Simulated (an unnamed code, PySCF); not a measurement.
System: CH$_{3}$O, charge 0, multiplicity 2. SMILES: [O]C
Structure (B3LYP-D3(BJ)/def2-TZVP (unnamed code) minimum search):
```xyz
5

C      0.0422    -0.5697     0.0421
O     -0.0449     0.7878    -0.0350
H      1.0743    -0.9437    -0.0130
H     -0.4948    -0.9923     0.9030
H     -0.4741    -0.9483    -0.8625
```
Charge 0, spin multiplicity 2.

Wanted: enthalpy of formation at 298 K, in kcal/mol. Conventions: no dispersion term unless named; spin-orbit terms left out; non-relativistic; open shells spin-unrestricted. Ab initio and DFT rows: single points at B3LYP-D3(BJ) geometries (unnamed code), with unscaled harmonic terms from B3LYP/6-31G* at its own minima, enthalpies of formation by atomisation with measured atoms.

```tsv
species	coefficient	E at HF/3-21G (unnamed code), Eh	E at M06-2X/def2-TZVPD (PySCF), Eh	H(298 K) - E, kcal/mol
C[O] (CH3O)	+1	-113.78740	-115.04246	25.55
C atom	-1	-37.48107	-37.84258	-
H atom	-3	-0.49620	-0.49815	-
O atom	-1	-74.39366	-75.06660	-
```

The atoms take no thermal term, since their enthalpies of formation at 0 K are used: the result is the sum of coefficient times E, plus the molecule's thermal term, plus number times (enthalpy of formation minus H(298) - H(0)) over the atoms. Measured values of the atoms (G2/97 table in ASE), kcal/mol:

```
atom  number  enthalpy of formation of the gas at 0 K  H(298) - H(0) of the element's standard state
----  ------  ---------------------------------------  ---------------------------------------------
C          1                                   169.98                                           0.25
H          3                                    51.63                                           1.01
O          1                                    58.99                                           1.04
```

Measured values: G2/97 table in ASE (Curtiss et al.); they hold spin-orbit and core effects, anharmonicity.  Value to compare with, the measured value: 4.1 kcal/mol. 1 Eh = 627.5095 kcal/mol.

### Question
Compute it at each level from the table, and compare with the measured value.

### Answer

- HF/3-21G: the sum of coefficient times E is -0.42407 Eh, or -266.11 kcal/mol; the thermal terms add 25.55; the atoms' measured terms add 379.54. Result: 139.0 kcal/mol. Its error against the measured value is 134.9 kcal/mol.
- M06-2X/def2-TZVPD: the sum of coefficient times E is -0.63883 Eh, or -400.87 kcal/mol; the thermal terms add 25.55; the atoms' measured terms add 379.54. Result: 4.2 kcal/mol. Its error against the measured value is 0.1 kcal/mol.
